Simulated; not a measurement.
# AlBH₃ (doublet): PBE, r2SCAN, PBE0, B3LYP, wB97M-V, B2PLYP, RPA-PBE over vertical spin and charge gaps, cc-pVTZ, part 2 of 3

Gaussian basis; cc-pVTZ, all electrons in the functionals, frozen cores in the correlation of double hybrids and RPA.

## (13) PBE0, charge 1, triplet

in.yaml reads:

```yaml
crystal:
  periodic: [false, false, false]
  atoms:
    - {symbol: B, position_ang: [0.000000, 0.000000, 1.454926]}
    - {symbol: Al, position_ang: [0.000000, 0.000000, -0.581725]}
    - {symbol: H, position_ang: [0.000000, 0.000000, 2.643356]}
    - {symbol: H, position_ang: [0.000000, 1.395223, -1.338228]}
    - {symbol: H, position_ang: [0.000000, -1.395223, -1.338228]}
basis:
  gaussian: {orbitals: cc-pVTZ}
total_charge: 1
magnetization: {spin_polarized: true, initial_magnetization: 2}
hamiltonian: {xc: {name: PBE0}}
output: {forces: true, orbitals: {seedname: orbitals}}
```

Command:

```
$ dft run in.yaml --threads 2 --pin off --events-out ev --progress --plain --max-ram 15360MiB --backend cuda --devices 0, --max-vram 18GiB
```

Standard output, shortened:

```text
Functional definition: PBE0
  name "PBE0"
  cite "Adamo & Barone, J. Chem. Phys. 110, 6158 (1999) doi:10.1063/1.478522"
  cite "Perdew, Burke & Ernzerhof, Phys. Rev. Lett. 77, 3865 (1996) doi:10.1103/PhysRevLett.77.3865"
  parent pbe
[...]
677 factors; their error is unknown
[...]
mean field -7304.20699403 eV, -268.4246560612 hartree, gradient 7.1e-6 eV, S^2 2.008154; 3 other end points of the search recorded, 0 dependent functions left out
[...]
Atom 1 at     0.000000     0.000000    -0.581725 Å, force     0.000000     0.000000    -2.077993 eV/Å
Atom 2 at     0.000000     0.000000     2.643356 Å, force     0.000000    -0.000000     0.133914 eV/Å
Atom 3 at     0.000000     1.395223    -1.338228 Å, force    -0.000000     0.523327     0.508793 eV/Å
Atom 4 at     0.000000    -1.395223    -1.338228 Å, force    -0.000000    -0.523327     0.508793 eV/Å
Dipole moment:     0.000000     0.000000     0.257279 e Å
```

It took 1.8 s on 1 × H100 (card shared with other runs) with 2 threads of AMD EPYC 7R13, shared host; peak host memory 0.79 GiB.

From the report: ⟨S²⟩ of the determinant 2.008 (pure triplet: 2.00).

From charge 0, doublet: +10.645 eV.

## (14) B3LYP, charge 0, doublet

in.yaml: that of step 13 with these lines changed.

```diff
@@ -10,5 +10,3 @@
   gaussian: {orbitals: cc-pVTZ}
-total_charge: 1
-magnetization: {spin_polarized: true, initial_magnetization: 2}
-hamiltonian: {xc: {name: PBE0}}
-output: {forces: true, orbitals: {seedname: orbitals}}
+magnetization: {spin_polarized: true, initial_magnetization: 1}
+hamiltonian: {xc: {name: B3LYP}}
```

Same command.

Standard output, shortened:

```text
Functional definition: B3LYP
  name "B3LYP"
  cite "Stephens, Devlin, Chabalowski & Frisch, J. Phys. Chem. 98, 11623 (1994) doi:10.1021/j100096a001"
  cite "Becke, Phys. Rev. A 38, 3098 (1988) doi:10.1103/PhysRevA.38.3098"
  cite "Lee, Yang & Parr, Phys. Rev. B 37, 785 (1988) doi:10.1103/PhysRevB.37.785"
  cite "Vosko, Wilk & Nusair, Can. J. Phys. 58, 1200 (1980) doi:10.1139/p80-159"
[...]
677 factors; their error is unknown
[...]
mean field -7320.02453032 eV, -269.0059397983 hartree, gradient 2.7e-5 eV, S^2 0.753043; 1 other end points of the search recorded, 0 dependent functions left out
reference -7320.02477326 eV, -269.0059487264 hartree; 11, 10 occupied and 95, 96 virtual orbitals, 677 factors
Total energy: -7320.02477326 eV, -269.0059487264 hartree
```

Wall time 3.4 s (1 × H100 (card shared with other runs) with 2 threads of AMD EPYC 7R13, shared host); peak host memory 0.79 GiB.

From the report: ⟨S²⟩ of the determinant 0.753 (pure doublet: 0.75).

## (15) B3LYP, charge 0, quartet

in.yaml: that of step 14 with these lines changed.

```diff
@@ -10,3 +10,3 @@
   gaussian: {orbitals: cc-pVTZ}
-magnetization: {spin_polarized: true, initial_magnetization: 1}
+magnetization: {spin_polarized: true, initial_magnetization: 3}
 hamiltonian: {xc: {name: B3LYP}}
```

Same command.

Standard output, shortened:

```text
Functional definition: B3LYP
  name "B3LYP"
  cite "Stephens, Devlin, Chabalowski & Frisch, J. Phys. Chem. 98, 11623 (1994) doi:10.1021/j100096a001"
  cite "Becke, Phys. Rev. A 38, 3098 (1988) doi:10.1103/PhysRevA.38.3098"
  cite "Lee, Yang & Parr, Phys. Rev. B 37, 785 (1988) doi:10.1103/PhysRevB.37.785"
  cite "Vosko, Wilk & Nusair, Can. J. Phys. 58, 1200 (1980) doi:10.1139/p80-159"
[...]
677 factors; their error is unknown
[...]
mean field -7316.84888328 eV, -268.8892369222 hartree, gradient 5.5e-5 eV, S^2 3.754795; 0 other end points of the search recorded, 0 dependent functions left out
reference -7316.84912280 eV, -268.8892457244 hartree; 12, 9 occupied and 94, 97 virtual orbitals, 677 factors
Total energy: -7316.84912280 eV, -268.8892457244 hartree
```

It took 1.9 s on 1 × H100 (card shared with other runs) with 2 threads of AMD EPYC 7R13, shared host; peak host memory 0.79 GiB.

From the report: ⟨S²⟩ of the determinant 3.755 (pure quartet: 3.75).

From charge 0, doublet: +3.176 eV.

## (16) B3LYP, charge 1, singlet

in.yaml: that of step 15 with these lines changed.

```diff
@@ -10,3 +10,3 @@
   gaussian: {orbitals: cc-pVTZ}
-magnetization: {spin_polarized: true, initial_magnetization: 3}
+total_charge: 1
 hamiltonian: {xc: {name: B3LYP}}
```

Command:

```
$ dft run in.yaml --threads 1 --pin off --events-out ev --progress --plain --max-ram 2560MiB --backend cpu
```

Standard output, shortened:

```text
Functional definition: B3LYP
  name "B3LYP"
  cite "Stephens, Devlin, Chabalowski & Frisch, J. Phys. Chem. 98, 11623 (1994) doi:10.1021/j100096a001"
  cite "Becke, Phys. Rev. A 38, 3098 (1988) doi:10.1103/PhysRevA.38.3098"
  cite "Lee, Yang & Parr, Phys. Rev. B 37, 785 (1988) doi:10.1103/PhysRevB.37.785"
  cite "Vosko, Wilk & Nusair, Can. J. Phys. 58, 1200 (1980) doi:10.1139/p80-159"
[...]
677 factors; their error is unknown
[...]
mean field -7311.92127166 eV, -268.7081505353 hartree, gradient 1.9e-5 eV, S^2 0.000000; 0 other end points of the search recorded, 0 dependent functions left out
reference -7311.92151464 eV, -268.7081594645 hartree; 10, 10 occupied and 96, 96 virtual orbitals, 677 factors
Total energy: -7311.92151464 eV, -268.7081594645 hartree
```

Wall time 1 s (1 thread of AMD EPYC 7R13, shared host); peak memory 0.28 GiB.

From charge 0, doublet: +8.103 eV.

## (17) B3LYP, charge 1, triplet

in.yaml: that of step 16 with these lines changed.

```diff
@@ -11,2 +11,3 @@
 total_charge: 1
+magnetization: {spin_polarized: true, initial_magnetization: 2}
 hamiltonian: {xc: {name: B3LYP}}
```

Command:

```
$ dft run in.yaml --threads 2 --pin off --events-out ev --progress --plain --max-ram 15360MiB --backend cuda --devices 0, --max-vram 18GiB
```

Standard output, shortened:

```text
Functional definition: B3LYP
  name "B3LYP"
  cite "Stephens, Devlin, Chabalowski & Frisch, J. Phys. Chem. 98, 11623 (1994) doi:10.1021/j100096a001"
  cite "Becke, Phys. Rev. A 38, 3098 (1988) doi:10.1103/PhysRevA.38.3098"
  cite "Lee, Yang & Parr, Phys. Rev. B 37, 785 (1988) doi:10.1103/PhysRevB.37.785"
  cite "Vosko, Wilk & Nusair, Can. J. Phys. 58, 1200 (1980) doi:10.1139/p80-159"
[...]
677 factors; their error is unknown
[...]
mean field -7309.32429482 eV, -268.6127133968 hartree, gradient 1.5e-5 eV, S^2 2.007680; 5 other end points of the search recorded, 0 dependent functions left out
reference -7309.32453459 eV, -268.6127222082 hartree; 11, 9 occupied and 95, 97 virtual orbitals, 677 factors
Total energy: -7309.32453459 eV, -268.6127222082 hartree
```

Run time: 2.4 s. Hardware: 1 × H100 (card shared with other runs) with 2 threads of AMD EPYC 7R13, shared host; peak host memory 0.79 GiB.

From the report: ⟨S²⟩ of the determinant 2.008 (pure triplet: 2.00).

From charge 0, doublet: +10.700 eV.

## (18) wB97M-V, charge 0, doublet

in.yaml: that of step 17 with these lines changed.

```diff
@@ -10,4 +10,4 @@
   gaussian: {orbitals: cc-pVTZ}
-total_charge: 1
-magnetization: {spin_polarized: true, initial_magnetization: 2}
-hamiltonian: {xc: {name: B3LYP}}
+magnetization: {spin_polarized: true, initial_magnetization: 1}
+hamiltonian: {xc: {name: wB97M-V}}
+output: {forces: true, orbitals: {seedname: orbitals}}
```

Same command.

Standard output:

```text
Functional definition: wB97M-V
  name "wB97M-V"
  cite "Mardirossian & Head-Gordon, J. Chem. Phys. 144, 214110 (2016) doi:10.1063/1.4952647"
  cite "Becke, J. Chem. Phys. 107, 8554 (1997) doi:10.1063/1.475007"
  cite "Vydrov & Van Voorhis, J. Chem. Phys. 133, 244103 (2010) doi:10.1063/1.3521275"
  # Of w^i u^j: cxij and so on, Table III.
  parameter omega = 0.3/bohr
  parameter cx = 0.15
  parameter cx01 = 1.007
  parameter cx10 = 0.259
  parameter css00 = 0.443
  parameter css04 = -1.437
  parameter css10 = -4.535
  parameter css20 = -3.390
  parameter css43 = 4.278
  parameter cos00 = 1.000
  parameter cos10 = 1.358
  parameter cos20 = 2.924
  parameter cos21 = -8.812
  parameter cos60 = -1.390
  parameter cos61 = 9.142
  parameter b = 6.0
  parameter c = 0.01
  gx(w, u) = 1 - cx + cx01*u + cx10*w
  gss(w, u) = css00 + css04*u^4 + css10*w + css20*w^2 + css43*w^4*u^3
  gos(w, u) = cos00 + cos10*w + (cos20 + cos21*u)*w^2 + (cos60 + cos61*u)*w^6
  exchange = spin_sum(e_x_unif_sr(omega)*gx(b97_w, b97_u_x)) + cx*exact_x_sr(omega) + exact_x_lr(omega)
  correlation = spin_sum(e_c_pw_mod_same_spin*gss(b97_w, b97_u_same))
      + integral(e_c_pw_mod_opposite_spin*gos(b97_w_opposite, b97_u_opposite)) + vv10(b, c)
665 factors; their error is unknown
165 factors; integrals over basis functions are off by at most 4.4e-5 eV
mean field evaluation 1: about -7317.5396 eV, gradient 6.9e0 eV
mean field evaluation 2: about -7317.9054 eV, gradient 1.5e0 eV
mean field evaluation 4: about -7317.9392 eV, gradient 1.9e-1 eV
mean field evaluation 8: about -7317.9446 eV, gradient 3.8e-2 eV
mean field evaluation 16: about -7317.9447 eV, gradient 7.6e-5 eV
mean field -7317.94465134 eV, -268.9295056556 hartree, gradient 1.4e-5 eV, S^2 0.751692; 1 other end points of the search recorded, 0 dependent functions left out
the calculation of the forces begins
reference -7317.94469931 eV, -268.9295074184 hartree; 11, 10 occupied and 95, 96 virtual orbitals, 665 factors
Total energy: -7317.94469931 eV, -268.9295074184 hartree
Atom 0 at     0.000000     0.000000     1.454926 Å, force     0.000000    -0.000000     0.220338 eV/Å
Atom 1 at     0.000000     0.000000    -0.581725 Å, force     0.000000     0.000000    -0.125756 eV/Å
Atom 2 at     0.000000     0.000000     2.643356 Å, force    -0.000000     0.000000    -0.216668 eV/Å
Atom 3 at     0.000000     1.395223    -1.338228 Å, force    -0.000000    -0.109709     0.061043 eV/Å
Atom 4 at     0.000000    -1.395223    -1.338228 Å, force    -0.000000     0.109709     0.061043 eV/Å
Dipole moment:     0.000000     0.000000     0.192394 e Å
```

Wall time 4.2 s (1 × H100 (card shared with other runs) with 2 threads of AMD EPYC 7R13, shared host); peak host memory 0.87 GiB.

From the report: ⟨S²⟩ of the determinant 0.752 (pure doublet: 0.75).

## (19) wB97M-V, charge 0, quartet

in.yaml: that of step 18 with these lines changed.

```diff
@@ -10,4 +10,4 @@
   gaussian: {orbitals: cc-pVTZ}
-magnetization: {spin_polarized: true, initial_magnetization: 1}
+magnetization: {spin_polarized: true, initial_magnetization: 3}
 hamiltonian: {xc: {name: wB97M-V}}
-output: {forces: true, orbitals: {seedname: orbitals}}
+output: {orbitals: {seedname: orbitals}}
```

The command is unchanged.

Standard output, shortened:

```text
Functional definition: wB97M-V
  name "wB97M-V"
  cite "Mardirossian & Head-Gordon, J. Chem. Phys. 144, 214110 (2016) doi:10.1063/1.4952647"
  cite "Becke, J. Chem. Phys. 107, 8554 (1997) doi:10.1063/1.475007"
  cite "Vydrov & Van Voorhis, J. Chem. Phys. 133, 244103 (2010) doi:10.1063/1.3521275"
  # Of w^i u^j: cxij and so on, Table III.
[...]
  gx(w, u) = 1 - cx + cx01*u + cx10*w
[...]
      + integral(e_c_pw_mod_opposite_spin*gos(b97_w_opposite, b97_u_opposite)) + vv10(b, c)
665 factors; their error is unknown
165 factors; integrals over basis functions are off by at most 4.4e-5 eV
[...]
mean field -7314.66163653 eV, -268.8088570866 hartree, gradient 1.4e-5 eV, S^2 3.752871; 0 other end points of the search recorded, 0 dependent functions left out
reference -7314.66168363 eV, -268.8088588177 hartree; 12, 9 occupied and 94, 97 virtual orbitals, 665 factors
Total energy: -7314.66168363 eV, -268.8088588177 hartree
```

It took 2.3 s on 1 × H100 (card shared with other runs) with 2 threads of AMD EPYC 7R13, shared host; peak host memory 0.86 GiB.

From the report: ⟨S²⟩ of the determinant 3.753 (pure quartet: 3.75).

From charge 0, doublet: +3.283 eV.

## (20) wB97M-V, charge 1, singlet

in.yaml: that of step 19 with these lines changed.

```diff
@@ -10,4 +10,4 @@
   gaussian: {orbitals: cc-pVTZ}
-magnetization: {spin_polarized: true, initial_magnetization: 3}
+total_charge: 1
 hamiltonian: {xc: {name: wB97M-V}}
-output: {orbitals: {seedname: orbitals}}
+output: {forces: true, orbitals: {seedname: orbitals}}
```

Command:

```
$ dft run in.yaml --threads 1 --pin off --events-out ev --progress --plain --max-ram 2560MiB --backend cpu
```

Standard output, shortened:

```text
Functional definition: wB97M-V
  name "wB97M-V"
  cite "Mardirossian & Head-Gordon, J. Chem. Phys. 144, 214110 (2016) doi:10.1063/1.4952647"
  cite "Becke, J. Chem. Phys. 107, 8554 (1997) doi:10.1063/1.475007"
  cite "Vydrov & Van Voorhis, J. Chem. Phys. 133, 244103 (2010) doi:10.1063/1.3521275"
  # Of w^i u^j: cxij and so on, Table III.
[...]
  gx(w, u) = 1 - cx + cx01*u + cx10*w
[...]
Atom 1 at     0.000000     0.000000    -0.581725 Å, force    -0.000000    -0.000000    -3.119666 eV/Å
Atom 2 at     0.000000     0.000000     2.643356 Å, force     0.000000     0.000000    -0.342188 eV/Å
Atom 3 at     0.000000     1.395223    -1.338228 Å, force    -0.000000    -0.180541     0.542655 eV/Å
Atom 4 at     0.000000    -1.395223    -1.338228 Å, force     0.000000     0.180541     0.542655 eV/Å
Dipole moment:     0.000000     0.000000     0.903806 e Å
```

It took 3.8 s on 1 thread of AMD EPYC 7R13, shared host; peak memory 0.28 GiB.

From charge 0, doublet: +7.930 eV.

## (21) wB97M-V, charge 1, triplet

in.yaml: that of step 20 with these lines changed.

```diff
@@ -11,2 +11,3 @@
 total_charge: 1
+magnetization: {spin_polarized: true, initial_magnetization: 2}
 hamiltonian: {xc: {name: wB97M-V}}
```

Command:

```
$ dft run in.yaml --threads 2 --pin off --events-out ev --progress --plain --max-ram 15360MiB --backend cuda --devices 0, --max-vram 18GiB
```

Standard output:

```text
Functional definition: wB97M-V
  name "wB97M-V"
  cite "Mardirossian & Head-Gordon, J. Chem. Phys. 144, 214110 (2016) doi:10.1063/1.4952647"
  cite "Becke, J. Chem. Phys. 107, 8554 (1997) doi:10.1063/1.475007"
  cite "Vydrov & Van Voorhis, J. Chem. Phys. 133, 244103 (2010) doi:10.1063/1.3521275"
  # Of w^i u^j: cxij and so on, Table III.
  parameter omega = 0.3/bohr
  parameter cx = 0.15
  parameter cx01 = 1.007
  parameter cx10 = 0.259
  parameter css00 = 0.443
  parameter css04 = -1.437
  parameter css10 = -4.535
  parameter css20 = -3.390
  parameter css43 = 4.278
  parameter cos00 = 1.000
  parameter cos10 = 1.358
  parameter cos20 = 2.924
  parameter cos21 = -8.812
  parameter cos60 = -1.390
  parameter cos61 = 9.142
  parameter b = 6.0
  parameter c = 0.01
  gx(w, u) = 1 - cx + cx01*u + cx10*w
  gss(w, u) = css00 + css04*u^4 + css10*w + css20*w^2 + css43*w^4*u^3
  gos(w, u) = cos00 + cos10*w + (cos20 + cos21*u)*w^2 + (cos60 + cos61*u)*w^6
  exchange = spin_sum(e_x_unif_sr(omega)*gx(b97_w, b97_u_x)) + cx*exact_x_sr(omega) + exact_x_lr(omega)
  correlation = spin_sum(e_c_pw_mod_same_spin*gss(b97_w, b97_u_same))
      + integral(e_c_pw_mod_opposite_spin*gos(b97_w_opposite, b97_u_opposite)) + vv10(b, c)
665 factors; their error is unknown
165 factors; integrals over basis functions are off by at most 4.4e-5 eV
mean field evaluation 1: about -7305.0928 eV, gradient 1.4e1 eV
mean field evaluation 2: about -7306.5526 eV, gradient 6.3e0 eV
mean field evaluation 4: about -7306.8487 eV, gradient 3.6e-1 eV
mean field evaluation 8: about -7306.8547 eV, gradient 1.9e-1 eV
mean field evaluation 16: about -7306.8549 eV, gradient 2.5e-5 eV
mean field evaluation 32: about -7306.9375 eV, gradient 1.4e0 eV
mean field -7307.10670107 eV, -268.5312183293 hartree, gradient 9.5e-7 eV, S^2 2.005729; 3 other end points of the search recorded, 0 dependent functions left out
the calculation of the forces begins
reference -7307.10675069 eV, -268.5312201531 hartree; 11, 9 occupied and 95, 97 virtual orbitals, 665 factors
Total energy: -7307.10675069 eV, -268.5312201531 hartree
Atom 0 at     0.000000     0.000000     1.454926 Å, force     0.000000    -0.000000     1.199415 eV/Å
Atom 1 at     0.000000     0.000000    -0.581725 Å, force     0.000000     0.000000    -2.466053 eV/Å
Atom 2 at     0.000000     0.000000     2.643356 Å, force    -0.000000    -0.000000     0.019394 eV/Å
Atom 3 at     0.000000     1.395223    -1.338228 Å, force    -0.000000     0.326657     0.623622 eV/Å
Atom 4 at     0.000000    -1.395223    -1.338228 Å, force    -0.000000    -0.326657     0.623622 eV/Å
Dipole moment:     0.000000     0.000000     0.287616 e Å
```

It took 3.7 s on 1 × H100 (card shared with other runs) with 2 threads of AMD EPYC 7R13, shared host; peak host memory 0.86 GiB.

From the report: ⟨S²⟩ of the determinant 2.006 (pure triplet: 2.00).

From charge 0, doublet: +10.838 eV.

## (22) B2PLYP, charge 0, doublet

in.yaml: that of step 21 with these lines changed.

```diff
@@ -10,5 +10,4 @@
   gaussian: {orbitals: cc-pVTZ}
-total_charge: 1
-magnetization: {spin_polarized: true, initial_magnetization: 2}
-hamiltonian: {xc: {name: wB97M-V}}
-output: {forces: true, orbitals: {seedname: orbitals}}
+magnetization: {spin_polarized: true, initial_magnetization: 1}
+hamiltonian: {xc: {name: B2PLYP}}
+correlation: {electrons: outside_noble_gas}
```

Launched as before.

Standard output, shortened:

```text
Functional definition: B2PLYP
  name "B2PLYP"
  cite "Grimme, J. Chem. Phys. 124, 034108 (2006) doi:10.1063/1.2148954"
  cite "Becke, Phys. Rev. A 38, 3098 (1988) doi:10.1103/PhysRevA.38.3098"
  cite "Lee, Yang & Parr, Phys. Rev. B 37, 785 (1988) doi:10.1103/PhysRevB.37.785"
[...]
615 factors; integrals over basis functions are off by at most 1.7e-3 eV
[...]
mean field -7313.66967199 eV, -268.7724030624 hartree, gradient 1.7e-6 eV, S^2 0.754903; 2 other end points of the search recorded, 0 dependent functions left out
6 core orbitals not correlated: weight in the atoms' cores, before any rotation towards them, 1.000 or more for the frozen orbitals, at most 0.000 for the correlated occupied ones
reference -7313.66982658 eV, -268.7724087435 hartree; 5, 4 occupied and 95, 96 virtual orbitals, 615 factors
second order -5.25470919 eV of doubles, -0.00000000 eV of singles
Total energy: -7315.08859807 eV, -268.8245476338 hartree
```

Wall time 2.4 s (1 × H100 (card shared with other runs) with 2 threads of AMD EPYC 7R13, shared host); peak host memory 0.77 GiB.

From the report: ⟨S²⟩ of the determinant 0.755 (pure doublet: 0.75).

(Continued in part 3 of 3.)
